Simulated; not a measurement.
# B3H (triplet): PBE, BLYP, r2SCAN, B97M-V, PBE0, B3LYP over vertical spin and charge gaps, def2-QZVPP

How well do these functionals follow the top wave-function level for B3H (triplet) over vertical spin and charge gaps?

The runs use an electronic-structure code, Gaussian basis; def2-QZVPP, all electrons in the functionals.

To be run: PBE, BLYP, r2SCAN, B97M-V, PBE0, B3LYP, at charge 0, triplet; charge 0, singlet; charge 0, quintet; charge 1, doublet; charge 1, quartet.

2 further runs of the same task are left out: 2 set aside as unsound or not needed.

### Step 1. The geometry

The geometry is a PBE0/def2-TZVP stationary point (not a proven minimum).

4 atoms, charge 0, spin multiplicity 3.

Atoms are counted from 1 here; the program's logs count them from 0.

Bond lengths: B1–B2 1.556 Å, B1–B3 1.548 Å, B2–B3 1.853 Å, B2–H4 1.183 Å. Angles: B2–B1–B3 73.3°, B1–B2–B3 53.2°, B1–B2–H4 169.4°, B3–B2–H4 137.4°, B1–B3–B2 53.5°.

No dispersion term is added; B97M-V holds VV10 nonlocal correlation. B3LYP takes the VWN-RPA correlation.

The geometry shown and the zero of energy belong to the point charge 0, triplet. The yardstick, UCCSD(T), and other wave-function levels (R restricted, U unrestricted, valence and pair active spaces) come from earlier runs.

### Step 2. PBE, charge 0, triplet

in.yaml reads:

```yaml
crystal:
  periodic: [false, false, false]
  atoms:
    - {symbol: B, position_ang: [0.000000, -0.796508, -0.346642]}
    - {symbol: B, position_ang: [0.000000, 0.061998, 0.950518]}
    - {symbol: B, position_ang: [0.000000, 0.685766, -0.794078]}
    - {symbol: H, position_ang: [0.000000, 0.522819, 2.040076]}
basis:
  gaussian: {orbitals: "def2-QZVPP.json"}
magnetization: {spin_polarized: true, initial_magnetization: 2}
hamiltonian: {xc: {name: PBE}}
output: {orbitals: {seedname: orbitals}}
```

Command:

```console
$ dft run in.yaml --threads 1 --pin off --events-out ev --progress --plain --max-ram 2393MiB
```

Standard output, shortened:

```text
Functional definition: PBE
  name "PBE"
  cite "Perdew, Burke & Ernzerhof, Phys. Rev. Lett. 77, 3865 (1996) doi:10.1103/PhysRevLett.77.3865"
  parent pbe
[...]
645 factors; their error is unknown
[...]
mean field -2035.56100878 eV, -74.8054873197 hartree, gradient 1.7e-5 eV, S^2 2.007852; 6 other end points of the search recorded, 0 dependent functions left out
reference -2035.56105163 eV, -74.8054888946 hartree; 9, 7 occupied and 192, 194 virtual orbitals, 645 factors
Total energy: -2035.56105163 eV, -74.8054888946 hartree
```

It took 9 s on 1 thread of Arm Neoverse V2, shared host; peak memory 0.32 GiB.

From the report: ⟨S²⟩ of the determinant 2.008 (pure triplet: 2.00).

### Step 3. PBE, charge 0, singlet

in.yaml: that of step 2 with these lines changed.

```diff
@@ -9,3 +9,3 @@
   gaussian: {orbitals: "def2-QZVPP.json"}
-magnetization: {spin_polarized: true, initial_magnetization: 2}
+magnetization: {spin_polarized: true, initial_magnetization: 0}
 hamiltonian: {xc: {name: PBE}}
```

Launched as before.

Standard output, shortened:

```text
Functional definition: PBE
  name "PBE"
  cite "Perdew, Burke & Ernzerhof, Phys. Rev. Lett. 77, 3865 (1996) doi:10.1103/PhysRevLett.77.3865"
  parent pbe
[...]
645 factors; their error is unknown
[...]
mean field -2036.02421103 eV, -74.8225096886 hartree, gradient 1.5e-5 eV, S^2 0.148701; 14 other end points of the search recorded, 0 dependent functions left out
reference -2036.02425168 eV, -74.8225111824 hartree; 8, 8 occupied and 193, 193 virtual orbitals, 645 factors
Total energy: -2036.02425168 eV, -74.8225111824 hartree
```

Wall time 27 s (1 thread of Arm Neoverse V2, shared host); peak memory 0.44 GiB.

From the report: ⟨S²⟩ of the determinant 0.149 (pure singlet: 0.00).

From charge 0, triplet: -44.7 kJ/mol.

### Step 4. PBE, charge 0, quintet

in.yaml: that of step 3 with these lines changed.

```diff
@@ -9,3 +9,3 @@
   gaussian: {orbitals: "def2-QZVPP.json"}
-magnetization: {spin_polarized: true, initial_magnetization: 0}
+magnetization: {spin_polarized: true, initial_magnetization: 4}
 hamiltonian: {xc: {name: PBE}}
```

Same command.

Standard output, shortened:

```text
Functional definition: PBE
  name "PBE"
  cite "Perdew, Burke & Ernzerhof, Phys. Rev. Lett. 77, 3865 (1996) doi:10.1103/PhysRevLett.77.3865"
  parent pbe
[...]
645 factors; their error is unknown
[...]
mean field -2033.22158874 eV, -74.7195152190 hartree, gradient 1.6e-5 eV, S^2 6.003439; 10 other end points of the search recorded, 0 dependent functions left out
reference -2033.22163737 eV, -74.7195170062 hartree; 10, 6 occupied and 191, 195 virtual orbitals, 645 factors
Total energy: -2033.22163737 eV, -74.7195170062 hartree
```

Wall time 14 s (1 thread of Arm Neoverse V2, shared host); peak memory 0.35 GiB.

From the report: ⟨S²⟩ of the determinant 6.003 (pure quintet: 6.00).

From charge 0, triplet: +225.7 kJ/mol.

### Step 5. PBE, charge 1, doublet

in.yaml: that of step 4 with these lines changed.

```diff
@@ -9,3 +9,4 @@
   gaussian: {orbitals: "def2-QZVPP.json"}
-magnetization: {spin_polarized: true, initial_magnetization: 4}
+total_charge: 1
+magnetization: {spin_polarized: true, initial_magnetization: 1}
 hamiltonian: {xc: {name: PBE}}
```

The command is unchanged.

Standard output, shortened:

```text
Functional definition: PBE
  name "PBE"
  cite "Perdew, Burke & Ernzerhof, Phys. Rev. Lett. 77, 3865 (1996) doi:10.1103/PhysRevLett.77.3865"
  parent pbe
[...]
645 factors; their error is unknown
[...]
mean field -2026.37630621 eV, -74.4679557261 hartree, gradient 4.8e-6 eV, S^2 0.754608; 14 other end points of the search recorded, 0 dependent functions left out
reference -2026.37634491 eV, -74.4679571483 hartree; 8, 7 occupied and 193, 194 virtual orbitals, 645 factors
Total energy: -2026.37634491 eV, -74.4679571483 hartree
```

It took 29 s on 1 thread of Arm Neoverse V2, shared host; peak memory 0.43 GiB.

From the report: ⟨S²⟩ of the determinant 0.755 (pure doublet: 0.75).

From charge 0, triplet: +886.2 kJ/mol.

### Step 6. PBE, charge 1, quartet

in.yaml: that of step 5 with these lines changed.

```diff
@@ -10,3 +10,3 @@
 total_charge: 1
-magnetization: {spin_polarized: true, initial_magnetization: 1}
+magnetization: {spin_polarized: true, initial_magnetization: 3}
 hamiltonian: {xc: {name: PBE}}
```

The command is unchanged.

Standard output, shortened:

```text
Functional definition: PBE
  name "PBE"
  cite "Perdew, Burke & Ernzerhof, Phys. Rev. Lett. 77, 3865 (1996) doi:10.1103/PhysRevLett.77.3865"
  parent pbe
[...]
645 factors; their error is unknown
[...]
mean field -2025.58859101 eV, -74.4390077264 hartree, gradient 3.1e-5 eV, S^2 3.761287; 4 other end points of the search recorded, 0 dependent functions left out
reference -2025.58863402 eV, -74.4390093070 hartree; 9, 6 occupied and 192, 195 virtual orbitals, 645 factors
Total energy: -2025.58863402 eV, -74.4390093070 hartree
```

Wall time 8.5 s (1 thread of Arm Neoverse V2, shared host); peak memory 0.34 GiB.

From the report: ⟨S²⟩ of the determinant 3.761 (pure quartet: 3.75).

From charge 0, triplet: +962.2 kJ/mol.

### Step 7. BLYP, charge 0, triplet

in.yaml: that of step 6 with these lines changed.

```diff
@@ -9,5 +9,3 @@
   gaussian: {orbitals: "def2-QZVPP.json"}
-total_charge: 1
-magnetization: {spin_polarized: true, initial_magnetization: 3}
-hamiltonian: {xc: {name: PBE}}
-output: {orbitals: {seedname: orbitals}}
+magnetization: {spin_polarized: true, initial_magnetization: 2}
+hamiltonian: {xc: {name: BLYP}}
```

Same command.

Standard output, shortened:

```text
Functional definition: BLYP
  name "BLYP"
  cite "Becke, Phys. Rev. A 38, 3098 (1988) doi:10.1103/PhysRevA.38.3098"
  cite "Lee, Yang & Parr, Phys. Rev. B 37, 785 (1988) doi:10.1103/PhysRevB.37.785"
[...]
645 factors; their error is unknown
[...]
mean field -2038.11023849 eV, -74.8991697836 hartree, gradient 2.6e-5 eV, S^2 2.006428; 4 other end points of the search recorded, 0 dependent functions left out
reference -2038.11052631 eV, -74.8991803609 hartree; 9, 7 occupied and 192, 194 virtual orbitals, 645 factors
Total energy: -2038.11052631 eV, -74.8991803609 hartree
```

Wall time 9.5 s (1 thread of Arm Neoverse V2, shared host); peak memory 0.32 GiB.

From the report: ⟨S²⟩ of the determinant 2.006 (pure triplet: 2.00).

### Step 8. BLYP, charge 0, singlet

in.yaml: that of step 7 with these lines changed.

```diff
@@ -9,3 +9,3 @@
   gaussian: {orbitals: "def2-QZVPP.json"}
-magnetization: {spin_polarized: true, initial_magnetization: 2}
+magnetization: {spin_polarized: true, initial_magnetization: 0}
 hamiltonian: {xc: {name: BLYP}}
```

Same command.

Standard output, shortened:

```text
Functional definition: BLYP
  name "BLYP"
  cite "Becke, Phys. Rev. A 38, 3098 (1988) doi:10.1103/PhysRevA.38.3098"
  cite "Lee, Yang & Parr, Phys. Rev. B 37, 785 (1988) doi:10.1103/PhysRevB.37.785"
[...]
645 factors; their error is unknown
[...]
mean field -2038.56608274 eV, -74.9159217511 hartree, gradient 1.3e-5 eV, S^2 0.160058; 14 other end points of the search recorded, 0 dependent functions left out
reference -2038.56636862 eV, -74.9159322570 hartree; 8, 8 occupied and 193, 193 virtual orbitals, 645 factors
Total energy: -2038.56636862 eV, -74.9159322570 hartree
```

Wall time 29 s (1 thread of Arm Neoverse V2, shared host); peak memory 0.44 GiB.

From the report: ⟨S²⟩ of the determinant 0.160 (pure singlet: 0.00).

From charge 0, triplet: -44.0 kJ/mol.

### Step 9. BLYP, charge 0, quintet

in.yaml: that of step 8 with these lines changed.

```diff
@@ -9,3 +9,3 @@
   gaussian: {orbitals: "def2-QZVPP.json"}
-magnetization: {spin_polarized: true, initial_magnetization: 0}
+magnetization: {spin_polarized: true, initial_magnetization: 4}
 hamiltonian: {xc: {name: BLYP}}
```

Launched as before.

Standard output, shortened:

```text
Functional definition: BLYP
  name "BLYP"
  cite "Becke, Phys. Rev. A 38, 3098 (1988) doi:10.1103/PhysRevA.38.3098"
  cite "Lee, Yang & Parr, Phys. Rev. B 37, 785 (1988) doi:10.1103/PhysRevB.37.785"
[...]
645 factors; their error is unknown
[...]
mean field -2035.59819027 eV, -74.8068537145 hartree, gradient 2.7e-5 eV, S^2 6.003183; 8 other end points of the search recorded, 0 dependent functions left out
reference -2035.59848679 eV, -74.8068646112 hartree; 10, 6 occupied and 191, 195 virtual orbitals, 645 factors
Total energy: -2035.59848679 eV, -74.8068646112 hartree
```

Wall time 15 s (1 thread of Arm Neoverse V2, shared host); peak memory 0.4 GiB.

From the report: ⟨S²⟩ of the determinant 6.003 (pure quintet: 6.00).

From charge 0, triplet: +242.4 kJ/mol.

### Step 10. BLYP, charge 1, doublet

in.yaml: that of step 9 with these lines changed.

```diff
@@ -9,3 +9,4 @@
   gaussian: {orbitals: "def2-QZVPP.json"}
-magnetization: {spin_polarized: true, initial_magnetization: 4}
+total_charge: 1
+magnetization: {spin_polarized: true, initial_magnetization: 1}
 hamiltonian: {xc: {name: BLYP}}
```

The command is unchanged.

Standard output, shortened:

```text
Functional definition: BLYP
  name "BLYP"
  cite "Becke, Phys. Rev. A 38, 3098 (1988) doi:10.1103/PhysRevA.38.3098"
  cite "Lee, Yang & Parr, Phys. Rev. B 37, 785 (1988) doi:10.1103/PhysRevB.37.785"
[...]
645 factors; their error is unknown
[...]
mean field -2029.10091738 eV, -74.5680833397 hartree, gradient 7.3e-6 eV, S^2 0.753498; 14 other end points of the search recorded, 0 dependent functions left out
reference -2029.10120394 eV, -74.5680938705 hartree; 8, 7 occupied and 193, 194 virtual orbitals, 645 factors
Total energy: -2029.10120394 eV, -74.5680938705 hartree
```

It took 31 s on 1 thread of Arm Neoverse V2, shared host; peak memory 0.43 GiB.

From the report: ⟨S²⟩ of the determinant 0.753 (pure doublet: 0.75).

From charge 0, triplet: +869.3 kJ/mol.

### Step 11. BLYP, charge 1, quartet

in.yaml: that of step 10 with these lines changed.

```diff
@@ -10,3 +10,3 @@
 total_charge: 1
-magnetization: {spin_polarized: true, initial_magnetization: 1}
+magnetization: {spin_polarized: true, initial_magnetization: 3}
 hamiltonian: {xc: {name: BLYP}}
```

Launched as before.

Standard output, shortened:

```text
Functional definition: BLYP
  name "BLYP"
  cite "Becke, Phys. Rev. A 38, 3098 (1988) doi:10.1103/PhysRevA.38.3098"
  cite "Lee, Yang & Parr, Phys. Rev. B 37, 785 (1988) doi:10.1103/PhysRevB.37.785"
[...]
645 factors; their error is unknown
[...]
mean field -2028.21373271 eV, -74.5354799045 hartree, gradient 3.0e-5 eV, S^2 3.758781; 4 other end points of the search recorded, 0 dependent functions left out
reference -2028.21402248 eV, -74.5354905533 hartree; 9, 6 occupied and 192, 195 virtual orbitals, 645 factors
Total energy: -2028.21402248 eV, -74.5354905533 hartree
```

Run time: 8.5 s. Hardware: 1 thread of Arm Neoverse V2, shared host; peak memory 0.34 GiB.

From the report: ⟨S²⟩ of the determinant 3.759 (pure quartet: 3.75).

From charge 0, triplet: +954.9 kJ/mol.

### Step 12. r2SCAN, charge 0, triplet

in.yaml: that of step 11 with these lines changed.

```diff
@@ -9,4 +9,3 @@
   gaussian: {orbitals: "def2-QZVPP.json"}
-total_charge: 1
-magnetization: {spin_polarized: true, initial_magnetization: 3}
-hamiltonian: {xc: {name: BLYP}}
+magnetization: {spin_polarized: true, initial_magnetization: 2}
+hamiltonian: {xc: {name: r2SCAN}}
```

Launched as before.

Standard output, shortened:

```text
Functional definition: r2SCAN
  name "r2SCAN"
  cite "Furness, Kaplan, Ning, Perdew & Sun, J. Phys. Chem. Lett. 11, 8208 (2020) doi:10.1021/acs.jpclett.0c02405"
  cite "Furness, Kaplan, Ning, Perdew & Sun, J. Phys. Chem. Lett. 11, 9248 (2020) doi:10.1021/acs.jpclett.0c03077"
  parent r2scan
[...]
645 factors; their error is unknown
[...]
mean field -2037.59168794 eV, -74.8801134025 hartree, gradient 2.7e-5 eV, S^2 2.018845; 8 other end points of the search recorded, 0 dependent functions left out
reference -2037.59170615 eV, -74.8801140717 hartree; 9, 7 occupied and 192, 194 virtual orbitals, 645 factors
Total energy: -2037.59170615 eV, -74.8801140717 hartree
```

It took 24 s on 1 thread of Arm Neoverse V2, shared host; peak memory 0.42 GiB.

From the report: ⟨S²⟩ of the determinant 2.019 (pure triplet: 2.00).

### Step 13. r2SCAN, charge 0, singlet

in.yaml: that of step 12 with these lines changed.

```diff
@@ -9,3 +9,3 @@
   gaussian: {orbitals: "def2-QZVPP.json"}
-magnetization: {spin_polarized: true, initial_magnetization: 2}
+magnetization: {spin_polarized: true, initial_magnetization: 0}
 hamiltonian: {xc: {name: r2SCAN}}
```

Launched as before.

Standard output, shortened:

```text
Functional definition: r2SCAN
  name "r2SCAN"
  cite "Furness, Kaplan, Ning, Perdew & Sun, J. Phys. Chem. Lett. 11, 8208 (2020) doi:10.1021/acs.jpclett.0c02405"
  cite "Furness, Kaplan, Ning, Perdew & Sun, J. Phys. Chem. Lett. 11, 9248 (2020) doi:10.1021/acs.jpclett.0c03077"
  parent r2scan
[...]
645 factors; their error is unknown
[...]
mean field -2037.84321515 eV, -74.8893568569 hartree, gradient 7.6e-6 eV, S^2 0.479440; 16 other end points of the search recorded, 0 dependent functions left out
reference -2037.84323323 eV, -74.8893575215 hartree; 8, 8 occupied and 193, 193 virtual orbitals, 645 factors
Total energy: -2037.84323323 eV, -74.8893575215 hartree
```

Wall time 74 s (1 thread of Arm Neoverse V2, shared host); peak memory 0.52 GiB.

From the report: ⟨S²⟩ of the determinant 0.479 (pure singlet: 0.00).

From charge 0, triplet: -24.3 kJ/mol.

### Step 14. r2SCAN, charge 0, quintet

in.yaml: that of step 13 with these lines changed.

```diff
@@ -9,3 +9,3 @@
   gaussian: {orbitals: "def2-QZVPP.json"}
-magnetization: {spin_polarized: true, initial_magnetization: 0}
+magnetization: {spin_polarized: true, initial_magnetization: 4}
 hamiltonian: {xc: {name: r2SCAN}}
```

The command is unchanged.

Standard output, shortened:

```text
Functional definition: r2SCAN
  name "r2SCAN"
  cite "Furness, Kaplan, Ning, Perdew & Sun, J. Phys. Chem. Lett. 11, 8208 (2020) doi:10.1021/acs.jpclett.0c02405"
  cite "Furness, Kaplan, Ning, Perdew & Sun, J. Phys. Chem. Lett. 11, 9248 (2020) doi:10.1021/acs.jpclett.0c03077"
  parent r2scan
[...]
645 factors; their error is unknown
[...]
mean field -2035.48953644 eV, -74.8028607600 hartree, gradient 1.7e-5 eV, S^2 6.006473; 3 other end points of the search recorded, 0 dependent functions left out
reference -2035.48955633 eV, -74.8028614907 hartree; 10, 6 occupied and 191, 195 virtual orbitals, 645 factors
Total energy: -2035.48955633 eV, -74.8028614907 hartree
```

Wall time 14 s (1 thread of Arm Neoverse V2, shared host); peak memory 0.37 GiB.

From the report: ⟨S²⟩ of the determinant 6.006 (pure quintet: 6.00).

From charge 0, triplet: +202.8 kJ/mol.

### Step 15. r2SCAN, charge 1, doublet

in.yaml: that of step 14 with these lines changed.

```diff
@@ -9,3 +9,4 @@
   gaussian: {orbitals: "def2-QZVPP.json"}
-magnetization: {spin_polarized: true, initial_magnetization: 4}
+total_charge: 1
+magnetization: {spin_polarized: true, initial_magnetization: 1}
 hamiltonian: {xc: {name: r2SCAN}}
```

Same command.

Standard output, shortened:

```text
Functional definition: r2SCAN
  name "r2SCAN"
  cite "Furness, Kaplan, Ning, Perdew & Sun, J. Phys. Chem. Lett. 11, 8208 (2020) doi:10.1021/acs.jpclett.0c02405"
  cite "Furness, Kaplan, Ning, Perdew & Sun, J. Phys. Chem. Lett. 11, 9248 (2020) doi:10.1021/acs.jpclett.0c03077"
  parent r2scan
[...]
645 factors; their error is unknown
[...]
mean field -2028.30641161 eV, -74.5388857911 hartree, gradient 1.3e-5 eV, S^2 1.094273; 14 other end points of the search recorded, 0 dependent functions left out
reference -2028.30642554 eV, -74.5388863031 hartree; 8, 7 occupied and 193, 194 virtual orbitals, 645 factors
Total energy: -2028.30642554 eV, -74.5388863031 hartree
```

It took 56 s on 1 thread of Arm Neoverse V2, shared host; peak memory 0.52 GiB.

From the report: ⟨S²⟩ of the determinant 1.094 (pure doublet: 0.75).

From charge 0, triplet: +895.9 kJ/mol.

### Step 16. r2SCAN, charge 1, quartet

in.yaml: that of step 15 with these lines changed.

```diff
@@ -10,3 +10,3 @@
 total_charge: 1
-magnetization: {spin_polarized: true, initial_magnetization: 1}
+magnetization: {spin_polarized: true, initial_magnetization: 3}
 hamiltonian: {xc: {name: r2SCAN}}
```

Launched as before.

Standard output, shortened:

```text
Functional definition: r2SCAN
  name "r2SCAN"
  cite "Furness, Kaplan, Ning, Perdew & Sun, J. Phys. Chem. Lett. 11, 8208 (2020) doi:10.1021/acs.jpclett.0c02405"
  cite "Furness, Kaplan, Ning, Perdew & Sun, J. Phys. Chem. Lett. 11, 9248 (2020) doi:10.1021/acs.jpclett.0c03077"
  parent r2scan
[...]
645 factors; their error is unknown
[...]
mean field -2027.76741293 eV, -74.5190779552 hartree, gradient 5.8e-5 eV, S^2 3.773520; 3 other end points of the search recorded, 0 dependent functions left out
reference -2027.76742737 eV, -74.5190784856 hartree; 9, 6 occupied and 192, 195 virtual orbitals, 645 factors
Total energy: -2027.76742737 eV, -74.5190784856 hartree
```

Run time: 9.5 s. Hardware: 1 thread of Arm Neoverse V2, shared host; peak memory 0.33 GiB.

From the report: ⟨S²⟩ of the determinant 3.774 (pure quartet: 3.75).

From charge 0, triplet: +947.9 kJ/mol.

### Step 17. B97M-V, charge 0, triplet

in.yaml: that of step 16 with these lines changed.

```diff
@@ -9,4 +9,3 @@
   gaussian: {orbitals: "def2-QZVPP.json"}
-total_charge: 1
-magnetization: {spin_polarized: true, initial_magnetization: 3}
-hamiltonian: {xc: {name: r2SCAN}}
+magnetization: {spin_polarized: true, initial_magnetization: 2}
+hamiltonian: {xc: {name: B97M-V}}
```

The command is unchanged.

Standard output, shortened:

```text
Functional definition: B97M-V
  name "B97M-V"
  cite "Mardirossian & Head-Gordon, J. Chem. Phys. 142, 074111 (2015) doi:10.1063/1.4907719"
  cite "Becke, J. Chem. Phys. 107, 8554 (1997) doi:10.1063/1.475007"
  cite "Vydrov & Van Voorhis, J. Chem. Phys. 133, 244103 (2010) doi:10.1063/1.3521275"
  # Of w^i u^j: cxij and so on, Table III.
[...]
  gx(w, u) = cx00 + cx01*u + cx02*u^2 + (cx10 + cx11*u)*w
[...]
  gos(w, u) = cos00 + cos01*u + cos03*u^3 + cos10*w + cos32*w^3*u^2
[...]
      + integral(e_c_pw_mod_opposite_spin*gos(b97_w_opposite, b97_u_opposite)) + vv10(b, c)
645 factors; their error is unknown
[...]
mean field -2040.04155861 eV, -74.9701444892 hartree, gradient 2.6e-5 eV, S^2 2.013324; 6 other end points of the search recorded, 0 dependent functions left out
reference -2040.04162191 eV, -74.9701468154 hartree; 9, 7 occupied and 192, 194 virtual orbitals, 645 factors
Total energy: -2040.04162191 eV, -74.9701468154 hartree
```

It took 37 s on 1 thread of Arm Neoverse V2, shared host; peak memory 0.48 GiB.

From the report: ⟨S²⟩ of the determinant 2.013 (pure triplet: 2.00).

### Step 18. B97M-V, charge 0, singlet

in.yaml: that of step 17 with these lines changed.

```diff
@@ -9,3 +9,3 @@
   gaussian: {orbitals: "def2-QZVPP.json"}
-magnetization: {spin_polarized: true, initial_magnetization: 2}
+magnetization: {spin_polarized: true, initial_magnetization: 0}
 hamiltonian: {xc: {name: B97M-V}}
```

The command is unchanged.

Standard output, shortened:

```text
Functional definition: B97M-V
  name "B97M-V"
  cite "Mardirossian & Head-Gordon, J. Chem. Phys. 142, 074111 (2015) doi:10.1063/1.4907719"
  cite "Becke, J. Chem. Phys. 107, 8554 (1997) doi:10.1063/1.475007"
  cite "Vydrov & Van Voorhis, J. Chem. Phys. 133, 244103 (2010) doi:10.1063/1.3521275"
  # Of w^i u^j: cxij and so on, Table III.
[...]
  gx(w, u) = cx00 + cx01*u + cx02*u^2 + (cx10 + cx11*u)*w
[...]
  gos(w, u) = cos00 + cos01*u + cos03*u^3 + cos10*w + cos32*w^3*u^2
[...]
      + integral(e_c_pw_mod_opposite_spin*gos(b97_w_opposite, b97_u_opposite)) + vv10(b, c)
645 factors; their error is unknown
[...]
mean field -2040.37023469 eV, -74.9822231124 hartree, gradient 9.9e-6 eV, S^2 0.149907; 14 other end points of the search recorded, 0 dependent functions left out
reference -2040.37029540 eV, -74.9822253435 hartree; 8, 8 occupied and 193, 193 virtual orbitals, 645 factors
Total energy: -2040.37029540 eV, -74.9822253435 hartree
```

Run time: 1.7 min. Hardware: 1 thread of Arm Neoverse V2, shared host; peak memory 0.53 GiB.

From the report: ⟨S²⟩ of the determinant 0.150 (pure singlet: 0.00).

From charge 0, triplet: -31.7 kJ/mol.

(Continued in part 2 of 2.)
